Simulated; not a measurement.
# CHB (singlet): correlated methods under varied settings

Aim: run CHB (singlet) at one geometry under a spread of methods and options, and see what each costs and gives.

Method: the settings change from run to run; program: unnamed code, Gaussian basis.

10 further runs of the same task are left out: 2 that didn't finish, 8 set aside as unsound or not needed. Runs told in other sessions of the task aren't counted.

## (1) The geometry

The geometry is a PBE0/def2-TZVP stationary point (not a proven minimum).

3 atoms, charge 0, spin multiplicity 1.

Atoms are counted from 1 here; the program's logs count them from 0.

Bond lengths: B1–C2 1.383 Å, C2–H3 1.083 Å. Angles: B1–C2–H3 134.1°.

## (2) CCSD(T)/cc-pVTZ

File in.yaml:

```yaml
crystal:
  periodic: [false, false, false]
  atoms:
    - {symbol: B, position_ang: [0.000000, 0.084416, 0.783587]}
    - {symbol: C, position_ang: [0.000000, -0.120961, -0.584032]}
    - {symbol: H, position_ang: [0.000000, 0.535945, -1.445249]}
basis:
  gaussian: {orbitals: cc-pVTZ}
magnetization: {spin_polarized: false}
hamiltonian: {xc: {name: PBE0}}
correlation: {method: ccsd_t, electrons: outside_noble_gas}
scf: {lower_state_search: off}
```

Run with:

```bash
> dft run in.yaml --threads 1 --pin off --events-out ev --progress --plain --max-ram 2393MiB
```

Output (excerpt; [...] marks lines left out):

```text
Functional definition: PBE0
  name "PBE0"
  cite "Adamo & Barone, J. Chem. Phys. 110, 6158 (1999) doi:10.1063/1.478522"
  cite "Perdew, Burke & Ernzerhof, Phys. Rev. Lett. 77, 3865 (1996) doi:10.1103/PhysRevLett.77.3865"
  parent pbe
[...]
429 factors; integrals over basis functions are off by at most 1.1e-3 eV
[...]
mean field -1720.24320809 eV, -63.2177718745 hartree, gradient 1.5e-6 eV, S^2 0.000000; 0 other end points of the search recorded, 0 dependent functions left out
2 core orbitals not correlated: weight in the atoms' cores, before any rotation towards them, 1.000 or more for the frozen orbitals, at most 0.000 for the correlated occupied ones
reference -1710.66309546 eV, -62.8657092291 hartree; 4, 4 occupied and 68, 68 virtual orbitals, 429 factors
second order -7.51083457 eV of doubles, -0.21126127 eV of singles
cycle   1  -7.09872746 eV  change    6.1e-1 eV  update   1.4e-1
[...]
cycle  16  -7.83384198 eV  change    4.7e-6 eV  update   5.7e-6
perturbative correction -0.69190084 eV, -0.0254268869 hartree
Total energy: -1719.18883828 eV, -63.1790244986 hartree
Checks for a lower state left out: stability, starts, cluster_reference, orbital_swaps, neighbouring_geometries, increment
```

Wall time 1.1 s (1 thread of Arm Neoverse V1, shared host).

From the report: correlation -8.5257 eV; T1 0.017; largest double amplitude 0.29. The orbitals are Kohn-Sham ones, so correlation energy and T1 don't compare with those on Hartree-Fock orbitals.

## (3) CCSD(T) on RHF/pcseg-2

in.yaml, as its differences from that of step 2:

```diff
@@ -7,6 +7,5 @@
 basis:
-  gaussian: {orbitals: cc-pVTZ}
+  gaussian: {orbitals: pcseg-2}
 magnetization: {spin_polarized: false}
-hamiltonian: {xc: {name: PBE0}}
+hamiltonian: {pseudopotentials: {relativity: scalar}}
 correlation: {method: ccsd_t, electrons: outside_noble_gas}
-scf: {lower_state_search: off}
```

The command is unchanged.

Output (excerpt; [...] marks lines left out):

```text
Functional definition: HF
  name "HF"
  cite "Fock, Z. Phys. 61, 126 (1930) doi:10.1007/BF01340294"
  parent pbe
[...]
443 factors; integrals over basis functions are off by at most 7.9e-4 eV
[...]
mean field -1711.56064693 eV, -62.8986936371 hartree, gradient 7.0e-6 eV, S^2 0.000000; 12 other end points of the search recorded, 0 dependent functions left out; unrestricted orbitals would lower it
[...]
determinant -1711.56064693 eV, -62.8986936371 hartree, with singles and doubles -1718.95162986 eV, -63.1703072502 hartree
determinant -1711.54569325 eV, -62.8981440995 hartree, with singles and doubles -1719.07455426 eV, -63.1748246386 hartree
determinant -1711.36163039 eV, -62.8913799143 hartree, with singles and doubles -1717.55928107 eV, -63.1191393757 hartree
determinant -1709.39736935 eV, -62.8191946524 hartree, with singles and doubles -1717.89882921 eV, -63.1316175399 hartree
determinant -1711.56064693 eV, -62.8986936371 hartree, with singles and doubles -1718.96831801 eV, -63.1709205281 hartree
determinant -1711.54569325 eV, -62.8981440995 hartree, with singles and doubles -1718.96375233 eV, -63.1707527426 hartree
unrestricted determinant -1713.83071496 eV, -62.9821170987 hartree, S^2 1.2688
2 core orbitals not correlated: weight in the atoms' cores, before any rotation towards them, 1.000 or more for the frozen orbitals, at most 0.000 for the correlated occupied ones
reference -1711.54569325 eV, -62.8981440995 hartree; 4, 4 occupied and 68, 68 virtual orbitals, 443 factors
second order -6.36183515 eV of doubles, -0.00000000 eV of singles
cycle   1  -7.41805541 eV  change    3.7e-6 eV  update   2.4e-6
cycle   2  -7.41805410 eV  change    1.3e-6 eV  update   1.5e-6
perturbative correction -0.69469577 eV, -0.0255295988 hartree
Total energy: -1719.65844312 eV, -63.1962821583 hartree
Relativity: scalar
```

Run time: 6 s. Hardware: 1 thread of Arm Neoverse V1, shared host.

From the report: correlation -8.1127 eV; T1 0.106; largest double amplitude 0.30.

## (4) CCSD on RHF/cc-pVTZ

in.yaml, as its differences from that of step 3:

```diff
@@ -7,5 +7,4 @@
 basis:
-  gaussian: {orbitals: pcseg-2}
+  gaussian: {orbitals: cc-pVTZ}
 magnetization: {spin_polarized: false}
-hamiltonian: {pseudopotentials: {relativity: scalar}}
-correlation: {method: ccsd_t, electrons: outside_noble_gas}
+correlation: {method: ccsd, electrons: outside_noble_gas}
```

Launched as before.

Output (excerpt; [...] marks lines left out):

```text
Functional definition: HF
  name "HF"
  cite "Fock, Z. Phys. 61, 126 (1930) doi:10.1007/BF01340294"
  parent pbe
[...]
429 factors; integrals over basis functions are off by at most 1.1e-3 eV
[...]
mean field -1711.06771691 eV, -62.8805787931 hartree, gradient 1.5e-6 eV, S^2 0.000000; 12 other end points of the search recorded, 0 dependent functions left out; unrestricted orbitals would lower it
[...]
determinant -1711.06771691 eV, -62.8805787931 hartree, with singles and doubles -1718.55479181 eV, -63.1557237206 hartree
determinant -1711.04913198 eV, -62.8798958095 hartree, with singles and doubles -1718.69348207 eV, -63.1608204937 hartree
determinant -1710.87001432 eV, -62.8733133569 hartree, with singles and doubles -1717.17999838 eV, -63.1052009942 hartree
determinant -1708.88949154 eV, -62.8005304871 hartree, with singles and doubles -1717.48609014 eV, -63.1164496587 hartree
determinant -1711.06771691 eV, -62.8805787931 hartree, with singles and doubles -1718.58727460 eV, -63.1569174411 hartree
determinant -1711.04913198 eV, -62.8798958095 hartree, with singles and doubles -1718.58230818 eV, -63.1567349289 hartree
unrestricted determinant -1713.33773515 eV, -62.9640004247 hartree, S^2 1.2714
2 core orbitals not correlated: weight in the atoms' cores, before any rotation towards them, 1.000 or more for the frozen orbitals, at most 0.000 for the correlated occupied ones
reference -1711.04913198 eV, -62.8798958095 hartree; 4, 4 occupied and 68, 68 virtual orbitals, 429 factors
second order -6.49027012 eV of doubles, -0.00000000 eV of singles
cycle   1  -7.53317348 eV  change    2.7e-6 eV  update   2.0e-6
cycle   2  -7.53317121 eV  change    2.3e-6 eV  update   1.3e-6
WARN: the results are in doubt because among natural orbitals full CI differs from the method by -0.169 eV
Total energy: -1718.58230319 eV, -63.1567347454 hartree
In doubt: among natural orbitals full CI differs from the method by -0.169 eV
```

Run time: 5.5 s. Hardware: 1 thread of Arm Neoverse V1, shared host.

From the report: correlation -7.5332 eV; T1 0.106; largest double amplitude 0.30. Mind the lines of doubt at the end of the log.

## (5) CCSD(T) on RHF/cc-pVTZ

in.yaml, as its differences from that of step 4:

```diff
@@ -9,2 +9,3 @@
 magnetization: {spin_polarized: false}
-correlation: {method: ccsd, electrons: outside_noble_gas}
+correlation: {method: ccsd_t, electrons: outside_noble_gas}
+accuracy: high
```

Same command.

Output (excerpt; [...] marks lines left out):

```text
Functional definition: HF
  name "HF"
  cite "Fock, Z. Phys. 61, 126 (1930) doi:10.1007/BF01340294"
  parent pbe
[...]
1130 factors; integrals over basis functions are off by at most 2.9e-9 eV
[...]
mean field -1711.06772302 eV, -62.8805790177 hartree, gradient 3.0e-8 eV, S^2 0.000000; 12 other end points of the search recorded, 0 dependent functions left out; unrestricted orbitals would lower it
[...]
determinant -1711.06772302 eV, -62.8805790177 hartree, with singles and doubles -1718.55481891 eV, -63.1557247166 hartree
determinant -1711.04913863 eV, -62.8798960538 hartree, with singles and doubles -1718.69351730 eV, -63.1608217884 hartree
determinant -1710.87001892 eV, -62.8733135260 hartree, with singles and doubles -1717.18002642 eV, -63.1052020247 hartree
determinant -1708.88950089 eV, -62.8005308310 hartree, with singles and doubles -1717.48611394 eV, -63.1164505333 hartree
determinant -1711.06772302 eV, -62.8805790177 hartree, with singles and doubles -1718.58728350 eV, -63.1569177685 hartree
determinant -1711.04913863 eV, -62.8798960538 hartree, with singles and doubles -1718.58231546 eV, -63.1567351961 hartree
unrestricted determinant -1713.33774536 eV, -62.9640008001 hartree, S^2 1.2714
2 core orbitals not correlated: weight in the atoms' cores, before any rotation towards them, 1.000 or more for the frozen orbitals, at most 0.000 for the correlated occupied ones
reference -1711.04913863 eV, -62.8798960538 hartree; 4, 4 occupied and 68, 68 virtual orbitals, 1130 factors
second order -6.49029659 eV of doubles, -0.00000000 eV of singles
cycle   1  -7.53317350 eV  change    3.3e-6 eV  update   2.1e-6
[...]
cycle  18  -7.53316375 eV  change   3.4e-10 eV  update  5.6e-10
perturbative correction -0.70596905 eV, -0.0259438839 hartree
Total energy: -1719.28827142 eV, -63.1826785994 hartree
```

Wall time 11 s (1 thread of Arm Neoverse V1, shared host); peak memory 0.28 GiB.

From the report: correlation -8.2391 eV; T1 0.106; largest double amplitude 0.30.

## (6) CCSDT(Q)/B on UHF/6-31G

File in.yaml:

```yaml
crystal:
  periodic: [false, false, false]
  atoms:
    - {symbol: B, position_ang: [0.000000, 0.084416, 0.783587]}
    - {symbol: C, position_ang: [0.000000, -0.120961, -0.584032]}
    - {symbol: H, position_ang: [0.000000, 0.535945, -1.445249]}
basis:
  gaussian: {orbitals: 6-31G}
magnetization: {spin_polarized: true, initial_magnetization: 0}
hamiltonian: {pseudopotentials: {relativity: scalar}}
correlation: {method: ccsdt_q_b, electrons: valence}
scf: {omitted_lower_state_checks: [cluster_reference]}
output: {forces: true}
```

Launched as before.

Output (excerpt; [...] marks lines left out):

```text
Functional definition: HF
  name "HF"
  cite "Fock, Z. Phys. 61, 126 (1930) doi:10.1007/BF01340294"
  parent pbe
[...]
452 factors; integrals over basis functions are off by at most 1.8e-7 eV
[...]
mean field -1712.84352928 eV, -62.9458386938 hartree, gradient 1.6e-6 eV, S^2 1.323704; 14 other end points of the search recorded, 0 dependent functions left out
2 core orbitals not correlated: weight in the atoms' cores, before any rotation towards them, 1.000 or more for the frozen orbitals, at most 0.000 for the correlated occupied ones
reference -1712.84352928 eV, -62.9458386938 hartree; 4, 4 occupied and 14, 14 virtual orbitals, 452 factors
second order -2.29719904 eV of doubles, -0.00000000 eV of singles
cycle   1  -2.64672256 eV  change   -3.5e-1 eV  update   7.8e-2
[...]
cycle  39  -3.33153017 eV  change   -3.5e-8 eV  update   6.4e-8
perturbative correction -0.00938934 eV, -0.0003450520 hartree
[...]
Total energy: -1716.18444879 eV, -63.0686152213 hartree
Relativity: scalar
Atom 0 at     0.000000     0.084416     0.783587 Å, force    -0.000000    -0.258412     1.590971 eV/Å
Atom 1 at     0.000000    -0.120961    -0.584032 Å, force     0.000000     0.585694    -0.984648 eV/Å
Atom 2 at     0.000000     0.535945    -1.445249 Å, force    -0.000000    -0.327282    -0.606323 eV/Å
Dipole moment:    -0.000000     0.069169    -0.033351 e Å
Checks for a lower state left out: cluster_reference
```

Run time: 17 s. Hardware: 1 thread of Arm Neoverse V1, shared host.

From the report: ⟨S²⟩ of the determinant 1.324 (pure singlet: 0.00); correlation -3.3409 eV; T1 0.068; largest double amplitude 0.15. The determinant of CCSDT(Q)/B (⟨S²⟩ 1.32) is far from a pure spin state, so its energy mixes those of several spin states; high orders of coupled cluster remove much of that, low ones don't.

## (7) All runs side by side

 † marks a result that the program doubts.

| level | correlated | functions | energy (eV) | time |
| --- | --- | --- | --- | --- |
| CCSD(T)/cc-pVTZ (on PBE0 orbitals) | outside noble gas | 74 | -1719.1888 | 1.1 s |
| CCSD(T) on RHF/pcseg-2 (relativity set) | outside noble gas | 74 | -1719.6584 | 6 s |
| CCSD on RHF/cc-pVTZ † | outside noble gas | 74 | -1718.5823 | 5.5 s |
| CCSD(T) on RHF/cc-pVTZ | outside noble gas | 74 | -1719.2883 | 11 s |
| CCSDT(Q)/B on UHF/6-31G (relativity set) | valence | 20 | -1716.1844 | 17 s |

## (8) What came out

| quantity | value |
| --- | --- |
| runs | 5 |
| quickest | CCSD(T)/cc-pVTZ (on PBE0 orbitals), 1.1 s |
| slowest | CCSDT(Q)/B on UHF/6-31G (relativity set), 17 s |

In words: Total energies in different bases, with other cores or another treatment of relativity can't be set against each other. CCSDT(Q)/B on UHF/6-31G (relativity set) took 15 times as long as CCSD(T)/cc-pVTZ (on PBE0 orbitals); the jobs differ in more than the method.
